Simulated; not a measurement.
# CH2Li (doublet): one geometry, many settings at distance C1–Li2 = 2.984 Å

Aim: run CH2Li (doublet) at one geometry under a spread of methods and options, and see what each costs and gives.

The runs use an electronic-structure code, Gaussian basis; the settings change from run to run.

51 further runs of the same task are left out: 33 for a known fault of the program, 12 that didn't finish, 6 set aside as unsound or not needed. Runs told in other sessions of the task aren't counted.

## Step 1: The system

The geometry derives from a PBE0/def2-TZVP stationary point (not a proven minimum). One bond is set to the value named and the two fragments are kept rigid.

4 atoms, charge 0, spin multiplicity 2.

Atoms are counted from 1 here; the program's logs count them from 0.

Bond lengths: C1–H3 1.100 Å, C1–H4 1.100 Å. Angles: H3–C1–H4 105.6°.

## Step 2: CASSCF(9,5)/6-31G

Input file in.yaml:

```yaml
crystal:
  periodic: [false, false, false]
  atoms:
    - {symbol: C, position_ang: [0.000000, 0.000000, 0.923868]}
    - {symbol: Li, position_ang: [0.000000, 0.000000, -2.060132]}
    - {symbol: H, position_ang: [0.000000, 0.876160, 1.588923]}
    - {symbol: H, position_ang: [0.000000, -0.876160, 1.588923]}
basis:
  gaussian: {orbitals: 6-31G, fitting: {mean_field: def2-universal-jkfit}}
magnetization: {spin_polarized: false, initial_magnetization: 1}
hamiltonian: {pseudopotentials: {relativity: none}}
correlation: {active_space: {window: {electrons: 9, orbitals: 5}}}
output: {forces: true}
```

The run is started by

```bash
dft run in.yaml --threads 1 --pin off --events-out ev --progress --plain --max-ram 2393MiB
```

What it wrote:

```text
Functional definition: HF
  name "HF"
  cite "Fock, Z. Phys. 61, 126 (1930) doi:10.1007/BF01340294"
  parent pbe
  exchange = exact_x
  correlation = 0
162 factors; integrals over basis functions are off by at most 5.3e-2 eV
mean field evaluation 1: about -1258.7868 eV, gradient 1.9e1 eV
mean field evaluation 2: about -1256.3356 eV, gradient 2.8e1 eV
mean field evaluation 4: about -1259.7522 eV, gradient 1.9e0 eV
mean field evaluation 8: about -1259.7871 eV, gradient 2.1e-3 eV
mean field evaluation 16: about -1258.7887 eV, gradient 1.4e1 eV
mean field evaluation 32: about -1255.1756 eV, gradient 1.9e1 eV
mean field -1260.27458822 eV, -46.3142368721 hartree, gradient 7.7e-6 eV, S^2 0.750000; 9 other end points of the search recorded, 0 dependent functions left out
reference -1260.27458822 eV, -46.3142368721 hartree; 6, 5 occupied and 16, 17 virtual orbitals, 162 factors
state -1260.27458822 eV, -46.3142368721 hartree
the calculation of the forces begins
Total energy: -1260.27458822 eV, -46.3142368721 hartree
Atom 0 at     0.000000     0.000000     0.923868 Å, force     0.000000     0.000000    -0.872196 eV/Å
Atom 1 at     0.000000     0.000000    -2.060132 Å, force    -0.000000     0.000000     1.978424 eV/Å
Atom 2 at     0.000000     0.876160     1.588923 Å, force     0.000000     0.196726    -0.553114 eV/Å
Atom 3 at     0.000000    -0.876160     1.588923 Å, force    -0.000000    -0.196726    -0.553114 eV/Å
Dipole moment:     0.000000     0.000000    -1.733853 e Å
```

Run time: 0.3 s. Hardware: 1 thread of AMD EPYC 7B13, shared host.

From the report: 5 determinants; active occupations 2.00, 2.00, 2.00, 2.00, 1.00. With so small a space the active step adds no correlation: the energy is the mean field's.

## Step 3: CCSDT on UHF/6-31G

Input file in.yaml:

```yaml
crystal:
  periodic: [false, false, false]
  atoms:
    - {symbol: C, position_ang: [0.000000, 0.000000, 0.923868]}
    - {symbol: Li, position_ang: [0.000000, 0.000000, -2.060132]}
    - {symbol: H, position_ang: [0.000000, 0.876160, 1.588923]}
    - {symbol: H, position_ang: [0.000000, -0.876160, 1.588923]}
basis:
  gaussian: {orbitals: 6-31G}
magnetization: {spin_polarized: true, initial_magnetization: 1}
correlation: {method: ccsdt, electrons: valence, diis_vectors: 12}
output: {forces: true}
```

The command is unchanged.

What it wrote, cut to the lines that bear on the results:

```text
Functional definition: HF
  name "HF"
  cite "Fock, Z. Phys. 61, 126 (1930) doi:10.1007/BF01340294"
  parent pbe
[...]
490 factors; integrals over basis functions are off by at most 1.7e-7 eV
[...]
mean field -1260.93383401 eV, -46.3384637083 hartree, gradient 1.5e-6 eV, S^2 1.509161; 22 other end points of the search recorded, 0 dependent functions left out
determinant -1260.93383401 eV, -46.3384637083 hartree, with singles and doubles -1263.34076051 eV, -46.4269166257 hartree
determinant -1260.24177929 eV, -46.3130311664 hartree, with singles and doubles -1262.32610111 eV, -46.3896285806 hartree
determinant -1260.11426215 eV, -46.3083449979 hartree, with singles and doubles -1263.20200980 eV, -46.4218176312 hartree
determinant -1259.78743649 eV, -46.2963343765 hartree, with singles and doubles -1262.19157880 eV, -46.3846849768 hartree
[...]
1 core orbitals not correlated: weight in the atoms' cores, before any rotation towards them, 1.000 or more for the frozen orbitals, at most 0.000 for the correlated occupied ones
reference -1260.93383401 eV, -46.3384637083 hartree; 5, 4 occupied and 16, 17 virtual orbitals, 490 factors
second order -1.70562368 eV of doubles, -0.00000000 eV of singles
cycle   1  -2.00304798 eV  change   -3.0e-1 eV  update   6.8e-2
[...]
cycle  26  -2.55589784 eV  change    1.9e-7 eV  update   2.9e-7
[...]
Total energy: -1263.48973185 eV, -46.4323912216 hartree
Atom 0 at     0.000000     0.000000     0.923868 Å, force    -0.000000     0.000000    -0.305897 eV/Å
Atom 1 at     0.000000     0.000000    -2.060132 Å, force     0.000000    -0.000000     1.326510 eV/Å
Atom 2 at     0.000000     0.876160     1.588923 Å, force    -0.000000     0.734396    -0.510307 eV/Å
Atom 3 at     0.000000    -0.876160     1.588923 Å, force    -0.000000    -0.734396    -0.510307 eV/Å
Dipole moment:    -0.000000    -0.000000    -1.103951 e Å
```

It took 12 s on 1 thread of AMD EPYC 7B13, shared host.

From the report: ⟨S²⟩ of the determinant 1.509 (pure doublet: 0.75); correlation -2.5559 eV; T1 0.115; largest double amplitude 0.18. The determinant of CCSDT (⟨S²⟩ 1.51) is far from a pure spin state, so its energy mixes those of several spin states; high orders of coupled cluster remove much of that, low ones don't.

## Step 4: CISD/cc-pVTZ

Input file in.yaml:

```yaml
crystal:
  periodic: [false, false, false]
  atoms:
    - {symbol: C, position_ang: [0.000000, 0.000000, 0.923868]}
    - {symbol: Li, position_ang: [0.000000, 0.000000, -2.060132]}
    - {symbol: H, position_ang: [0.000000, 0.876160, 1.588923]}
    - {symbol: H, position_ang: [0.000000, -0.876160, 1.588923]}
basis:
  gaussian: {orbitals: cc-pVTZ, fitting: {mean_field: def2-universal-jkfit}, point_charges: [{charge: -0.50, position_ang: [3.257, -0.302, 0.689]}]}
magnetization: {spin_polarized: false, initial_magnetization: 1}
correlation: {active_space: {ras: {orbitals: [4, 1, 82], electrons: 9, max_holes: 2, max_particles: 2}, fixed_orbitals: true}}
accuracy: high
```

Same command.

What it wrote:

```text
Functional definition: HF
  name "HF"
  cite "Fock, Z. Phys. 61, 126 (1930) doi:10.1007/BF01340294"
  parent pbe
  exchange = exact_x
  correlation = 0
162 factors; integrals over basis functions are off by at most 9.5e-1 eV
mean field evaluation 1: about -1259.0542 eV, gradient 2.2e1 eV
mean field evaluation 2: about -1257.3443 eV, gradient 2.9e1 eV
mean field evaluation 4: about -1261.0551 eV, gradient 2.1e0 eV
mean field evaluation 8: about -1261.0986 eV, gradient 2.7e-7 eV
mean field evaluation 16: about -1251.5220 eV, gradient 9.4e0 eV
mean field evaluation 32: about -1260.9489 eV, gradient 3.6e0 eV
mean field -1261.09860353 eV, -46.3445188765 hartree, gradient 1.7e-8 eV, S^2 0.750000; 6 other end points of the search recorded, 0 dependent functions left out
reference -1261.09860353 eV, -46.3445188765 hartree; 6, 5 occupied and 82, 83 virtual orbitals, 162 factors
state -1265.73280445 eV, -46.5148226190 hartree
Total energy: -1265.73280445 eV, -46.5148226190 hartree
```

Run time: 27 s. Hardware: 1 thread of AMD EPYC 7B13, shared host; peak memory 0.59 GiB.

From the report: 283,971 determinants.

## Step 5: CCSDT/cc-pVDZ

Input file in.yaml:

```yaml
crystal:
  periodic: [false, false, false]
  atoms:
    - {symbol: C, position_ang: [0.000000, 0.000000, 0.923868]}
    - {symbol: Li, position_ang: [0.000000, 0.000000, -2.060132]}
    - {symbol: H, position_ang: [0.000000, 0.876160, 1.588923]}
    - {symbol: H, position_ang: [0.000000, -0.876160, 1.588923]}
basis:
  gaussian: {orbitals: cc-pVDZ}
magnetization: {spin_polarized: false, initial_magnetization: 1}
hamiltonian: {xc: {name: r2SCAN}}
correlation: {method: ccsdt, electrons: outside_noble_gas, diis_vectors: 4}
accuracy: high
output: {forces: true}
```

Launched as before.

What it wrote, cut to the lines that bear on the results:

```text
Functional definition: r2SCAN
  name "r2SCAN"
  cite "Furness, Kaplan, Ning, Perdew & Sun, J. Phys. Chem. Lett. 11, 8208 (2020) doi:10.1021/acs.jpclett.0c02405"
  cite "Furness, Kaplan, Ning, Perdew & Sun, J. Phys. Chem. Lett. 11, 9248 (2020) doi:10.1021/acs.jpclett.0c03077"
  parent r2scan
[...]
800 factors; integrals over basis functions are off by at most 2.8e-9 eV
[...]
mean field -1269.21057760 eV, -46.6426284251 hartree, gradient 1.3e-8 eV, S^2 0.750000; 5 other end points of the search recorded, 0 dependent functions left out
[...]
unrestricted determinant -1261.41249853 eV, -46.3560543047 hartree, S^2 1.4738
2 core orbitals not correlated: weight in the atoms' cores, before any rotation towards them, 1.000 or more for the frozen orbitals, at most 0.000 for the correlated occupied ones
reference -1260.71513882 eV, -46.3304268083 hartree; 4, 3 occupied and 32, 33 virtual orbitals, 800 factors
second order -3.93096237 eV of doubles, -0.16358102 eV of singles
cycle   1  -4.34931215 eV  change   -2.6e-1 eV  update   8.7e-2
[...]
cycle  62  -4.75061574 eV  change  -8.7e-12 eV  update  6.9e-10
[...]
Total energy: -1265.46575456 eV, -46.5050087166 hartree
Atom 0 at     0.000000     0.000000     0.923868 Å, force    -0.000000    -0.000000    -1.263242 eV/Å
Atom 1 at     0.000000     0.000000    -2.060132 Å, force     0.000000    -0.000000     1.548310 eV/Å
Atom 2 at     0.000000     0.876160     1.588923 Å, force    -0.000000     0.694560    -0.142534 eV/Å
Atom 3 at     0.000000    -0.876160     1.588923 Å, force     0.000000    -0.694560    -0.142534 eV/Å
Dipole moment:    -0.000000    -0.000000    -1.468835 e Å
```

Wall time 87 s (1 thread of AMD EPYC 7B13, shared host); peak memory 0.62 GiB.

From the report: correlation -4.7506 eV; T1 0.034; largest double amplitude 0.09. The orbitals are Kohn-Sham ones, so correlation energy and T1 don't compare with those on Hartree-Fock orbitals.

## Step 6: All runs side by side

| level | correlated | functions | energy (eV) | time |
| --- | --- | --- | --- | --- |
| CASSCF(9,5)/6-31G |  | 22 | -1260.2746 | 0.3 s |
| CCSDT on UHF/6-31G | valence | 22 | -1263.4897 | 12 s |
| CISD/cc-pVTZ (beside a point charge) | valence | 88 | -1265.7328 | 27 s |
| CCSDT/cc-pVDZ (on r2SCAN orbitals) | outside noble gas | 38 | -1265.4658 | 87 s |

## Step 7: Results

| quantity | value |
| --- | --- |
| runs | 4 |
| quickest | CASSCF(9,5)/6-31G, 0.3 s |
| slowest | CCSDT/cc-pVDZ (on r2SCAN orbitals), 87 s |

In words: Total energies in different bases, with other cores or another treatment of relativity can't be set against each other. CCSDT/cc-pVDZ (on r2SCAN orbitals) took 288 times as long as CASSCF(9,5)/6-31G; the jobs differ in more than the method.
